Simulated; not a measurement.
Data:

InSb:
```
InSb
1.0
    0.00000     3.22497     3.22497
    3.22497     0.00000     3.22497
    3.22497     3.22497     0.00000
In Sb
1 1
Direct
  0.00000   0.00000   0.00000
  0.75000   0.75000   0.75000
```

This is the LDA-relaxed structure.

All from LDA in a plane-wave PAW code, unless another level is named. Give the Debye temperature from the elastic constants.

200 K.

Predict the highest zone-centre frequency.

178 cm⁻¹.

Space group F-43m (zinc blende). The cell was relaxed with LDA under the symmetry of its start. The measured gap is 0.26 eV (E0, Γ; static lattice; as given in arXiv:2302.06325), which this level misses. As this level gives no gap, shear constants depend on the k-mesh and smearing (Fermi–Dirac, 0.1 eV here). As this level gives no gap, phonon frequencies hold no LO–TO term and depend on the k-mesh and smearing (Fermi–Dirac, 0.1 eV here). Spin–orbit coupling is left out wherever it is not named.

Potentials: the earlier of the program's two PAW sets. The files were generated under PBE; for other functionals the program regenerates the frozen cores, and for LDA and PBEsol the local potential too.
